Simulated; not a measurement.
In DFT-r²SCAN with PAW potentials, WS₂ in the hexagonal phase (P6_3/mmc; W on 2c, S on 4f) relaxes to a = 3.182 Å, c = 13.070 Å. W has 6 nearest neighbours from 2.41 Å (trigonal prismatic); S has 3 nearest neighbours from 2.41 Å (trigonal pyramidal). Its formation energy from the elements is -0.91 eV/atom, with no fitted shifts.

It is gapped at this level: 1.37 eV (indirect). The valence maximum lies at Γ and the conduction minimum on the K–Γ line, 48 % of the way from K (6 equivalent valleys).

Measured, for comparison: gap (eV) 1.35 [bulk 2H; room temperature; as given in Carlos M. O. Bastos, Rafael Besse, Juarez L. F. Da Silva et al., Physical Review Materials (2019), arXiv:1903.08112] against 1.37 (no spin–orbit coupling); a (Å) 3.153 [room temperature; 300 K; as given in arXiv:1605.07067] against 3.182; c (Å) 12.323 [room temperature; 300 K; as given in arXiv:1605.07067] against 13.070. The calculation is for a static lattice.

The cell was relaxed with r²SCAN under the symmetry of its start. The run is not spin-polarised. A crystal of weakly bound layers computed without a dispersion correction: the cell and the soft elastic constants depend strongly on that. The references are the lowest solids computed at this level, not always the standard phases. Scalar-relativistic: spin–orbit coupling is off unless named, which matters more the heavier the elements.

Potentials: the earlier of the program's two PAW sets. The files were generated under PBE; for other functionals the program regenerates the frozen cores, and for LDA and PBEsol the local potential too.
